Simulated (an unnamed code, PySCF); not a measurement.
**PBE against other levels and measurement: rock-salt MgS**

Programs: unnamed code, PySCF.

Task: For which of these properties of rock-salt MgS does PBE miss the measurement, in which direction and by how much: lattice constant a, bulk modulus, cohesive energy, zone-centre TO phonon frequency, formation enthalpy?

Result: PBE is well off the measurement for the lattice constant a (+0.81 %, at least halved by PBEsol, r²SCAN, CCSD(T)); cohesive energy (-0.32 eV/atom, at least halved by PBEsol, r²SCAN, CCSD(T)); formation enthalpy (+0.347 eV/atom).  In between, or not called against an uncorrected reference: bulk modulus (-8.6 %), zone-centre TO phonon frequency (-6.7 %).

```
property                                            PBE     LDA  PBEsol  r²SCAN  CCSD(T)  reference  PBE less reference
--------------------------------------  ---------------  ------  ------  ------  -------  ---------  ------------------
lattice constant a (Å)                            5.230   5.129   5.182   5.203    5.198      5.188             +0.81 %
bulk modulus B0 (GPa)                              74.0    83.2    78.1    79.8     82.3         81              -8.6 %
cohesive energy (eV/atom)                          3.72    4.36    4.03    4.01     4.12       4.04       -0.32 eV/atom
band gap (eV), at the measured cell     2.79 (indirect)    2.56    2.70    3.46        –          –                   –
high-frequency dielectric constant                 5.41    5.58    5.53    4.90        –          –                   –
dielectric constant ε0 (ions relaxed)              16.3    14.3    14.8    14.5        –          –                   –
Born effective charge (magnitude) (e)              2.35    2.29    2.31    2.31        –          –                   –
TO(Γ) frequency (cm⁻¹)                              224     252     243     237        –       240*              -6.7 %
zone-centre LO phonon frequency (cm⁻¹)              389     404     397     407        –          –                   –
elastic constant C11 (GPa)                          139     164     153     151        –          –                   –
elastic constant C44 (GPa)                         53.9    57.0    54.2    60.3        –          –                   –
Voigt–Reuss–Hill shear modulus (GPa)               51.7    58.3    54.8    57.5        –          –                   –
enthalpy of formation (eV/atom)                  -1.443  -1.542  -1.488       –        –     -1.79*      +0.347 eV/atom
Γ–Γ gap (eV), at the measured cell                 3.72    3.48    3.59    4.64        –          –                   –
```

Where no measured value is used, PBE differs from r²SCAN by -0.67 eV in the band gap; from r²SCAN by +10.4 % in the high-frequency dielectric constant; from r²SCAN by +12.4 % in the static dielectric constant; from r²SCAN by +1.7 % in the Born effective charge (magnitude); from r²SCAN by -4.4 % in the zone-centre LO phonon frequency; from r²SCAN by -7.9 % in the elastic constant C11; from r²SCAN by -10.6 % in the elastic constant C44; from r²SCAN by -10.1 % in the Voigt–Reuss–Hill shear modulus; from r²SCAN by -0.92 eV in the direct gap at Γ.

A star marks values at room or unstated temperature without corrections; heat and zero-point motion as a rule enlarge cells and lower moduli and gaps.

Called good within 0.30 % for the lattice constant a, 5.0 % for the bulk modulus, 0.10 eV/atom for the cohesive energy (and 5 % of it).

Called well off beyond 0.75 % for the lattice constant a, 12.5 % for the bulk modulus, 0.25 eV/atom for the cohesive energy, 15.0 % for the zone-centre TO phonon frequency, 0.150 eV/atom for the formation enthalpy (bounds picked here from the quality of each reference).

Free atoms are spin-polarised, in the lowest state found; at levels without +SOC their spin–orbit coupling is left out.

Differences are worked out from the printed values.

The references are measured values: lattice constant a corrected to a static lattice, bulk modulus corrected to a static lattice, cohesive energy corrected to a static lattice, zone-centre TO phonon frequency temperature unstated, formation enthalpy room temperature.

Unless a row names a cell, each level is at its own relaxed cell.

Density-functional gaps are differences of (generalised) Kohn–Sham levels.

The unnamed code's density-functional and Hartree–Fock values are scalar-relativistic unless marked +SOC, with PAW data made under PBE.

References as tabulated in Goldzak et al. (2022), arXiv:2208.04865; Chmeruk and Núñez-Valdez (2023), arXiv:2212.11645; Zhang et al. (2018), doi:10.1038/s41524-018-0065-z.
